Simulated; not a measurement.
# AlNaH (doublet): correlated methods under varied settings at angle Na2–Al1–H3 = 67.7°

What do other methods and options give for AlNaH (doublet) at this geometry, and how long do they take?

Program: an electronic-structure code, Gaussian basis. Level of theory: the settings change from run to run. These are calculated values, not measurements.

28 further runs of the same task are left out: 16 for a known fault of the program, 7 that didn't finish, 5 set aside as unsound or not needed. Runs told in other sessions of the task aren't counted.

## 1. The system

The geometry derives from a PBE0/def2-TZVP stationary point (not a proven minimum). One angle is set to the value named; bond lengths are kept.

3 atoms, charge 0, spin multiplicity 2.

Atoms are counted from 1 here; the program's logs count them from 0.

Bond lengths: Al1–H3 1.640 Å.

## 2. MP2 on ROHF/def2-mTZVP

The input, in.yaml:

```yaml
crystal:
  periodic: [false, false, false]
  atoms:
    - {symbol: Al, position_ang: [0.000000, -0.719968, 1.147409]}
    - {symbol: Na, position_ang: [0.000000, 0.805421, -1.407620]}
    - {symbol: H, position_ang: [0.000000, 0.902234, 1.390943]}
basis:
  gaussian: {orbitals: def2-mTZVP}
magnetization: {spin_polarized: false, initial_magnetization: 1}
correlation: {method: mp2, electrons: outside_noble_gas}
accuracy: high
```

Run with:

```sh
> dft run in.yaml --threads 1 --pin off --events-out ev --progress --plain --max-ram 2393MiB
```

Log:

```text
Functional definition: HF
  name "HF"
  cite "Fock, Z. Phys. 61, 126 (1930) doi:10.1007/BF01340294"
  parent pbe
  exchange = exact_x
  correlation = 0
690 factors; integrals over basis functions are off by at most 3.5e-9 eV
mean field evaluation 1: about -11001.2335 eV, gradient 6.0e0 eV
mean field evaluation 2: about -11001.2531 eV, gradient 6.0e0 eV
mean field evaluation 4: about -11001.5539 eV, gradient 4.6e-1 eV
mean field evaluation 8: about -11001.5573 eV, gradient 1.7e-1 eV
mean field evaluation 16: about -11001.5588 eV, gradient 9.7e-8 eV
mean field evaluation 32: about -11000.5682 eV, gradient 8.2e-3 eV
mean field -11001.55883306 eV, -404.2998299905 hartree, gradient 9.7e-8 eV, S^2 0.750000; 4 other end points of the search recorded, 0 dependent functions left out
mean field evaluation 64: about -11001.6075 eV, gradient 3.1e-1 eV
mean field evaluation 96: about -11000.7159 eV, gradient 8.8e-2 eV
10 core orbitals not correlated: weight in the atoms' cores, before any rotation towards them, 1.000 or more for the frozen orbitals, at most 0.000 for the correlated occupied ones
reference -11001.55883306 eV, -404.2998299905 hartree; 3, 2 occupied and 26, 27 virtual orbitals, 690 factors
second order -1.20307739 eV of doubles, -0.01494646 eV of singles
Total energy: -11002.77685691 eV, -404.3445915413 hartree
```

It took 1.1 s on 1 thread of Arm Neoverse V1, shared host.

## 3. CISDT/STO-3G

Changes to in.yaml since step 2:

```diff
@@ -7,5 +7,4 @@
 basis:
-  gaussian: {orbitals: def2-mTZVP}
+  gaussian: {orbitals: STO-3G}
 magnetization: {spin_polarized: false, initial_magnetization: 1}
-correlation: {method: mp2, electrons: outside_noble_gas}
-accuracy: high
+correlation: {active_space: {ras: {orbitals: [2, 1, 6], electrons: 5, max_holes: 3, max_particles: 3}, fixed_orbitals: true}}
```

Launched as before.

Log:

```text
Functional definition: HF
  name "HF"
  cite "Fock, Z. Phys. 61, 126 (1930) doi:10.1007/BF01340294"
  parent pbe
  exchange = exact_x
  correlation = 0
188 factors; integrals over basis functions are off by at most 1.4e-4 eV
mean field evaluation 1: about -10862.4326 eV, gradient 9.2e0 eV
mean field evaluation 2: about -10862.4422 eV, gradient 9.1e0 eV
mean field evaluation 4: about -10862.9169 eV, gradient 3.9e-1 eV
mean field evaluation 8: about -10862.9191 eV, gradient 1.7e-3 eV
mean field evaluation 16: about -10861.2154 eV, gradient 1.3e1 eV
mean field -10862.91909000 eV, -399.2049134064 hartree, gradient 7.8e-7 eV, S^2 0.750000; 1 other end points of the search recorded, 0 dependent functions left out
reference -10862.91909000 eV, -399.2049134064 hartree; 13, 12 occupied and 6, 7 virtual orbitals, 188 factors
state -10864.05915793 eV, -399.2468101300 hartree
Total energy: -10864.05915793 eV, -399.2468101300 hartree
```

Wall time 0.27 s (1 thread of Arm Neoverse V1, shared host).

From the report: 809 determinants.

## 4. NEVPT4(SD)(3,6)/cc-pVDZ

The input, in.yaml:

```yaml
crystal:
  periodic: [false, false, false]
  atoms:
    - {symbol: Al, position_ang: [0.000000, -0.719968, 1.147409]}
    - {symbol: Na, position_ang: [0.000000, 0.805421, -1.407620]}
    - {symbol: H, position_ang: [0.000000, 0.902234, 1.390943]}
basis:
  gaussian: {orbitals: cc-pVDZ}
magnetization: {spin_polarized: false, initial_magnetization: 1}
correlation: {method: fic_nevpt4_sd, electrons: outside_noble_gas, active_space: {window: {electrons: 3, orbitals: 6}, states: [{multiplicity: 2, weights: [1, 1, 0.5]}, {multiplicity: 4, weights: [1]}], root: 2}}
```

The command is unchanged.

Log, cut to the lines that bear on the results:

```text
Functional definition: HF
  name "HF"
  cite "Fock, Z. Phys. 61, 126 (1930) doi:10.1007/BF01340294"
  parent pbe
[...]
763 factors; integrals over basis functions are off by at most 2.0e-7 eV
[...]
mean field -11001.66889009 eV, -404.3038745117 hartree, gradient 1.5e-6 eV, S^2 0.750000; 9 other end points of the search recorded, 0 dependent functions left out
reference -11001.66889009 eV, -404.3038745117 hartree; 13, 12 occupied and 28, 29 virtual orbitals, 763 factors
state -11002.49544614 eV, -404.3342498862 hartree
state -11001.51285006 eV, -404.2981401464 hartree
state -11000.48730582 eV, -404.2604520909 hartree
state -11002.49544614 eV, -404.3342498862 hartree; corrected -11003.95681540 eV, -404.3879542159 hartree
state -11001.51285006 eV, -404.2981401464 hartree; corrected -11003.11745129 eV, -404.3571081540 hartree
state -11000.48730582 eV, -404.2604520909 hartree; corrected -11002.29000768 eV, -404.3267001621 hartree
state -11001.02919655 eV, -404.2803662077 hartree
state -11001.02919655 eV, -404.2803662077 hartree; corrected -11002.56680477 eV, -404.3368722678 hartree
Total energy: -11002.29000768 eV, -404.3267001621 hartree
```

It took 4.2 s on 1 thread of Arm Neoverse V1, shared host.

From the report: 44 determinants; active occupations (of the averaged states) 1.50, 0.81, 0.58, 0.07, 0.02, 0.01.

## 5. MRCISD+Q(3,4)/def2-SVP

The input, in.yaml:

```yaml
crystal:
  periodic: [false, false, false]
  atoms:
    - {symbol: Al, position_ang: [0.000000, -0.719968, 1.147409]}
    - {symbol: Na, position_ang: [0.000000, 0.805421, -1.407620]}
    - {symbol: H, position_ang: [0.000000, 0.902234, 1.390943]}
basis:
  gaussian: {orbitals: def2-SVP}
magnetization: {spin_polarized: false, initial_magnetization: 1}
correlation: {method: fic_mrcisd_q, electrons: outside_noble_gas, active_space: {window: {electrons: 3, orbitals: 4}}}
```

Same command.

Log, cut to the lines that bear on the results:

```text
Functional definition: HF
  name "HF"
  cite "Fock, Z. Phys. 61, 126 (1930) doi:10.1007/BF01340294"
  parent pbe
[...]
346 factors; integrals over basis functions are off by at most 1.3e-3 eV
[...]
mean field -10997.81510585 eV, -404.1622505532 hartree, gradient 2.4e-6 eV, S^2 0.750000; 10 other end points of the search recorded, 0 dependent functions left out
reference -10997.81510585 eV, -404.1622505532 hartree; 13, 12 occupied and 25, 26 virtual orbitals, 346 factors
state -10998.52771760 eV, -404.1884385521 hartree
contracted CI cycle   1: correlation 0.00000000 eV, 0.0000000000 hartree, residual 7.99e0 eV
contracted CI cycle   2: correlation -1.34244796 eV, -0.0493340525 hartree, residual 1.58e0 eV
contracted CI cycle   3: correlation -1.41637696 eV, -0.0520508933 hartree, residual 5.38e-1 eV
contracted CI cycle   4: correlation -1.42632385 eV, -0.0524164345 hartree, residual 2.03e-1 eV
contracted CI cycle   5: correlation -1.42743721 eV, -0.0524573500 hartree, residual 5.49e-2 eV
contracted CI cycle   6: correlation -1.42753352 eV, -0.0524608893 hartree, residual 2.01e-2 eV
contracted CI cycle   7: correlation -1.42754583 eV, -0.0524613418 hartree, residual 6.93e-3 eV
contracted CI cycle   8: correlation -1.42754739 eV, -0.0524613988 hartree, residual 2.54e-3 eV
contracted CI cycle   9: correlation -1.42754759 eV, -0.0524614063 hartree, residual 8.59e-4 eV
state -10998.52771760 eV, -404.1884385521 hartree; corrected -11000.02442118 eV, -404.2434413941 hartree
Total energy: -11000.02442118 eV, -404.2434413941 hartree
```

It took 1.3 s on 1 thread of Arm Neoverse V1, shared host.

From the report: 12 determinants; active occupations 1.89, 1.00, 0.06, 0.04.

## 6. NEVPT2(9,6)/cc-pVDZ

The input, in.yaml:

```yaml
crystal:
  periodic: [false, false, false]
  atoms:
    - {symbol: Al, position_ang: [0.000000, -0.719968, 1.147409]}
    - {symbol: Na, position_ang: [0.000000, 0.805421, -1.407620]}
    - {symbol: H, position_ang: [0.000000, 0.902234, 1.390943]}
basis:
  gaussian: {orbitals: cc-pVDZ}
magnetization: {spin_polarized: false, initial_magnetization: 1}
correlation: {method: sc_nevpt2, electrons: valence, active_space: {window: {electrons: 9, orbitals: 6}}}
accuracy: high
scf: {lower_state_search: full}
```

Same command.

Log, cut to the lines that bear on the results:

```text
Functional definition: HF
  name "HF"
  cite "Fock, Z. Phys. 61, 126 (1930) doi:10.1007/BF01340294"
  parent pbe
[...]
854 factors; integrals over basis functions are off by at most 3.4e-9 eV
[...]
mean field -11001.66889014 eV, -404.3038745136 hartree, gradient 2.7e-8 eV, S^2 0.750000; 12 other end points of the search recorded, 0 dependent functions left out
reference -11001.66889014 eV, -404.3038745136 hartree; 13, 12 occupied and 28, 29 virtual orbitals, 854 factors
state -11002.11225727 eV, -404.3201679551 hartree
state -11002.11225727 eV, -404.3201679551 hartree; corrected -11003.22257170 eV, -404.3609712577 hartree
WARN: 3 active orbitals are nearly empty or full. The corrections depend on them more than the energy does, and are more stable in an active space without them
Total energy: -11003.22257170 eV, -404.3609712577 hartree
```

It took 3 s on 1 thread of Arm Neoverse V1, shared host.

From the report: 44 determinants; active occupations 2.00, 2.00, 2.00, 1.92, 1.00, 0.08. The report marks this result as in doubt.

## 7. BCCD on ROHF/STO-3G

The input, in.yaml:

```yaml
crystal:
  periodic: [false, false, false]
  atoms:
    - {symbol: Al, position_ang: [0.000000, -0.719968, 1.147409]}
    - {symbol: Na, position_ang: [0.000000, 0.805421, -1.407620]}
    - {symbol: H, position_ang: [0.000000, 0.902234, 1.390943]}
basis:
  gaussian: {orbitals: STO-3G, point_charges: [{charge: -0.50, position_ang: [2.912, -0.873, 0.840]}]}
magnetization: {spin_polarized: false, initial_magnetization: 1}
correlation: {method: bccd, electrons: outside_noble_gas}
accuracy: high
```

Same command.

Log, cut to the lines that bear on the results:

```text
Functional definition: HF
  name "HF"
  cite "Fock, Z. Phys. 61, 126 (1930) doi:10.1007/BF01340294"
  parent pbe
[...]
309 factors; integrals over basis functions are off by at most 7.3e-9 eV
[...]
mean field -10862.93854682 eV, -399.2056284315 hartree, gradient 1.5e-8 eV, S^2 0.750000; 2 other end points of the search recorded, 0 dependent functions left out
determinant -10862.93854682 eV, -399.2056284315 hartree, with singles and doubles -10864.08625663 eV, -399.2478059891 hartree
determinant -10859.94362091 eV, -399.0955669343 hartree, with singles and doubles -10860.90211757 eV, -399.1307910367 hartree
determinant -10859.48701552 eV, -399.0787869956 hartree, with singles and doubles -10860.67636444 eV, -399.1224947623 hartree
10 core orbitals not correlated: weight in the atoms' cores, before any rotation towards them, 1.000 or more for the frozen orbitals, at most 0.000 for the correlated occupied ones
reference -10862.93854682 eV, -399.2056284315 hartree; 3, 2 occupied and 6, 7 virtual orbitals, 309 factors
second order -0.70631548 eV of doubles, -0.01364874 eV of singles
cycle   1  -1.15036198 eV  change   -2.7e-3 eV  update   3.3e-3
[...]
cycle  24  -1.14851668 eV  change   1.2e-10 eV  update  5.1e-10
Total energy: -10864.08706350 eV, -399.2478356409 hartree
```

Run time: 0.42 s. Hardware: 1 thread of Arm Neoverse V1, shared host.

From the report: correlation -1.1485 eV; largest double amplitude 0.09.

## 8. HF (ROHF)/def2-mTZVP

The input, in.yaml:

```yaml
crystal:
  periodic: [false, false, false]
  atoms:
    - {symbol: Al, position_ang: [0.000000, -0.719968, 1.147409]}
    - {symbol: Na, position_ang: [0.000000, 0.805421, -1.407620]}
    - {symbol: H, position_ang: [0.000000, 0.902234, 1.390943]}
basis:
  gaussian: {orbitals: def2-mTZVP}
magnetization: {spin_polarized: false, initial_magnetization: 1}
hamiltonian: {xc: hf}
scf: {lower_state_search: off}
output: {orbitals: {seedname: orbitals}}
```

Launched as before.

Log:

```text
Functional definition: HF
  name "HF"
  cite "Fock, Z. Phys. 61, 126 (1930) doi:10.1007/BF01340294"
  parent pbe
  exchange = exact_x
  correlation = 0
these checks for a lower state are left out or cut short: stability, starts, cluster_reference, orbital_swaps, neighbouring_geometries, increment
389 factors; integrals over basis functions are off by at most 6.1e-4 eV
mean field evaluation 1: about -11001.2324 eV, gradient 6.0e0 eV
mean field evaluation 2: about -11001.2532 eV, gradient 6.0e0 eV
mean field evaluation 4: about -11001.5542 eV, gradient 4.6e-1 eV
mean field evaluation 8: about -11001.5573 eV, gradient 1.7e-1 eV
mean field -11001.55882350 eV, -404.2998296391 hartree, gradient 6.1e-6 eV, S^2 0.750000; 0 other end points of the search recorded, 0 dependent functions left out
reference -11001.55882350 eV, -404.2998296391 hartree; 13, 12 occupied and 26, 27 virtual orbitals, 389 factors
Total energy: -11001.55882350 eV, -404.2998296391 hartree
Checks for a lower state left out: stability, starts, cluster_reference, orbital_swaps, neighbouring_geometries, increment
```

Wall time 0.18 s (1 thread of Arm Neoverse V1, shared host).

## 9. CCSDT(Q)/STO-3G

The input, in.yaml:

```yaml
crystal:
  periodic: [false, false, false]
  atoms:
    - {symbol: Al, position_ang: [0.000000, -0.719968, 1.147409]}
    - {symbol: Na, position_ang: [0.000000, 0.805421, -1.407620]}
    - {symbol: H, position_ang: [0.000000, 0.902234, 1.390943]}
basis:
  gaussian: {orbitals: STO-3G}
magnetization: {spin_polarized: true, initial_magnetization: 1}
hamiltonian: {xc: {name: PBE0}}
correlation: {method: ccsdt_q, electrons: outside_noble_gas}
```

Same command.

Log, cut to the lines that bear on the results:

```text
Functional definition: PBE0
  name "PBE0"
  cite "Adamo & Barone, J. Chem. Phys. 110, 6158 (1999) doi:10.1063/1.478522"
  cite "Perdew, Burke & Ernzerhof, Phys. Rev. Lett. 77, 3865 (1996) doi:10.1103/PhysRevLett.77.3865"
  parent pbe
[...]
300 factors; integrals over basis functions are off by at most 1.2e-7 eV
[...]
mean field -10882.38055972 eV, -399.9201092272 hartree, gradient 6.3e-6 eV, S^2 0.753734; 0 other end points of the search recorded, 0 dependent functions left out
10 core orbitals not correlated: weight in the atoms' cores, before any rotation towards them, 0.999 or more for the frozen orbitals, at most 0.000 for the correlated occupied ones
reference -10862.78490273 eV, -399.1999821151 hartree; 3, 2 occupied and 6, 7 virtual orbitals, 300 factors
second order -0.74182076 eV of doubles, -0.07033518 eV of singles
cycle   1  -1.02389043 eV  change   -2.4e-1 eV  update   5.3e-2
[...]
cycle  16  -1.21042077 eV  change   -2.3e-7 eV  update   2.7e-7
perturbative correction -0.00095083 eV, -0.0000349422 hartree
WARN: these amplitudes may be one of several solutions (largest doubles amplitude 0.10, level shift 0.65 eV)
Total energy: -10863.99627432 eV, -399.2444992001 hartree
```

Wall time 1.8 s (1 thread of Arm Neoverse V1, shared host).

From the report: ⟨S²⟩ of the determinant 0.754 (pure doublet: 0.75); correlation -1.2114 eV; T1 0.023; largest double amplitude 0.10. The orbitals are Kohn-Sham ones, so correlation energy and T1 don't compare with those on Hartree-Fock orbitals. The report flags that the cluster equations may have other roots.

## 10. CCSDT on ROHF/cc-pVDZ

The input, in.yaml:

```yaml
crystal:
  periodic: [false, false, false]
  atoms:
    - {symbol: Al, position_ang: [0.000000, -0.719968, 1.147409]}
    - {symbol: Na, position_ang: [0.000000, 0.805421, -1.407620]}
    - {symbol: H, position_ang: [0.000000, 0.902234, 1.390943]}
basis:
  gaussian: {orbitals: cc-pVDZ}
magnetization: {spin_polarized: false, initial_magnetization: 1}
correlation: {method: ccsdt, electrons: valence}
```

The command is unchanged.

Log, cut to the lines that bear on the results:

```text
Functional definition: HF
  name "HF"
  cite "Fock, Z. Phys. 61, 126 (1930) doi:10.1007/BF01340294"
  parent pbe
[...]
763 factors; integrals over basis functions are off by at most 2.0e-7 eV
[...]
mean field -11001.66889009 eV, -404.3038745117 hartree, gradient 1.5e-6 eV, S^2 0.750000; 13 other end points of the search recorded, 0 dependent functions left out
[...]
determinant -11001.66889009 eV, -404.3038745117 hartree, with singles and doubles -11003.98745782 eV, -404.3890803042 hartree
determinant -11000.71571866 eV, -404.2688461077 hartree, with singles and doubles -11003.12585030 eV, -404.3574168119 hartree
determinant -11000.07953245 eV, -404.2454666960 hartree, with singles and doubles -11002.41235871 eV, -404.3311964797 hartree
determinant -10999.61580603 eV, -404.2284250641 hartree, with singles and doubles -11002.22707570 eV, -404.3243874545 hartree
determinant -10998.89874279 eV, -404.2020734763 hartree, with singles and doubles -11001.22787081 eV, -404.2876673522 hartree
determinant -10998.45529170 eV, -404.1857769491 hartree, with singles and doubles -11000.68679371 eV, -404.2677831355 hartree
determinant -10998.11226577 eV, -404.1731709789 hartree, with singles and doubles -11000.52574920 eV, -404.2618648591 hartree
6 core orbitals not correlated: weight in the atoms' cores, before any rotation towards them, 1.000 or more for the frozen orbitals, at most 0.000 for the correlated occupied ones
reference -11001.66889009 eV, -404.3038745117 hartree; 7, 6 occupied and 28, 29 virtual orbitals, 763 factors
second order -1.67513212 eV of doubles, -0.01820742 eV of singles
cycle   1  -2.10169383 eV  change   -4.1e-1 eV  update   7.6e-2
[...]
cycle  17  -2.39364830 eV  change   -9.4e-8 eV  update   8.8e-7
Total energy: -11004.06253838 eV, -404.3918394641 hartree
```

Run time: 17 s. Hardware: 1 thread of Arm Neoverse V1, shared host.

From the report: correlation -2.3936 eV; T1 0.025; largest double amplitude 0.06.

## 11. The runs in one table

 † marks a result that the program doubts.

```
                                                 level         correlated  functions  energy (eV)    time
                                MP2 on ROHF/def2-mTZVP  outside noble gas         39  -11002.7769   1.1 s
                                          CISDT/STO-3G  outside noble gas         19  -10864.0592  0.27 s
NEVPT4(SD)(3,6)/cc-pVDZ (excited root 2 of an average)  outside noble gas         41  -11002.2900   4.2 s
                                MRCISD+Q(3,4)/def2-SVP  outside noble gas         38  -11000.0244   1.3 s
                                 NEVPT2(9,6)/cc-pVDZ †            valence         41  -11003.2226     3 s
           BCCD on ROHF/STO-3G (beside a point charge)  outside noble gas         19  -10864.0871  0.42 s
                                  HF (ROHF)/def2-mTZVP                            39  -11001.5588  0.18 s
                  CCSDT(Q)/STO-3G (on PBE0 orbitals) †  outside noble gas         19  -10863.9963   1.8 s
                                 CCSDT on ROHF/cc-pVDZ            valence         41  -11004.0625    17 s
```

## 12. Summary of results

| quantity | value |
| --- | --- |
| runs | 9 |
| quickest | HF (ROHF)/def2-mTZVP, 0.18 s |
| slowest | CCSDT on ROHF/cc-pVDZ, 17 s |

What this shows: Total energies in different bases, with other cores or another treatment of relativity can't be set against each other. CCSDT on ROHF/cc-pVDZ took 95 times as long as HF (ROHF)/def2-mTZVP; the jobs differ in more than the method.
